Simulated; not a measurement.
YRh$_{2}$ (cubic Laves (MgCu2 type), Fd-3m), r²SCAN in a plane-wave PAW code, all energies at zero smearing, with the estimated change up to a 700 eV cutoff added, with one set of potentials and settings (totals compare only within such a set). Cell of 6 atoms (2 Y, 4 Rh): -33385.235 eV.

```tsv
element	reference phase	E (eV/atom)
Y	P6_3/mmc, 2 atoms in the cell	-3859.7073
Rh	Fm-3m, 1 atoms in the cell	-6415.2735
```

Formation energy per atom, worked out: (-33385.235 − 2×(-3859.7073) − 4×(-6415.2735))/6 = -0.788 eV/atom (-76 kJ per mol of atoms), at 0 K, without zero-point energy or fitted corrections.

Measured, for comparison: ΔH_f (eV/atom) -0.68 [room temperature; 298 K; as given in Amanda Wang, Ryan Kingsbury, Matthew McDermott et al., Scientific Reports (2021), doi:10.1038/s41598-021-94550-5] against -0.79. The calculation is for a static lattice.

The first step of the workflow began from a Materials Project structure, measured or hypothetical; the Crystallography Open Database files this formula in space group No. 227, but the cells were not matched. Whether it is the stable phase at ambient conditions was not checked. The cell was relaxed with r²SCAN under the symmetry of its start; whether a distortion lowers the energy is not shown. No spin polarisation was allowed. The references are the lowest solids computed at this level, not always the standard phases.

Potentials: the later of the program's two PAW sets.
